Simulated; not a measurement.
According to plane-wave PAW r²SCAN+D4, AuI in the tetragonal phase (P4_2/ncm; Au on 4c, I on 4e) relaxes to a = 4.313 Å, c = 14.125 Å. Au has 2 nearest neighbours from 2.63 Å (linear); I has 2 nearest neighbours from 2.63 Å (bent). Its formation energy from the elements is -0.050 eV/atom, with no fitted shifts.

The Kohn–Sham gap is 1.76 eV (indirect). The valence maximum lies at Γ and the conduction minimum on the Γ–X line, 93 % of the way from Γ (4 equivalent valleys). The screened hybrid HSE06 puts the gap at 2.37 eV. Gap from r²SCAN+D4 with spin–orbit coupling: 1.57 eV. The electron mass is 0.42, 0.45, 0.74 mₑ (principal values).

An equation-of-state fit gives a bulk modulus of 14.4 GPa. Bader charges are Au +0.05, I -0.05 e.

Measured, for comparison: ΔH_f (eV/atom) 0.01 [room temperature; 298 K; as given in Amanda Wang, Ryan Kingsbury, Matthew McDermott et al., Scientific Reports (2021), doi:10.1038/s41598-021-94550-5] against -0.05. The calculation is for a static lattice.

The first step of the workflow began from a Materials Project structure, measured or hypothetical; the Crystallography Open Database files this formula in space group No. 138, but the cells were not matched. Whether it is the stable phase at ambient conditions was not checked. Symmetry was held in the r²SCAN+D4 relaxation; whether a distortion lowers the energy is not shown. The references are the lowest solids computed at this level, not always the standard phases. Spin–orbit coupling is left out wherever it is not named.

Potentials: the later of the program's two PAW sets.
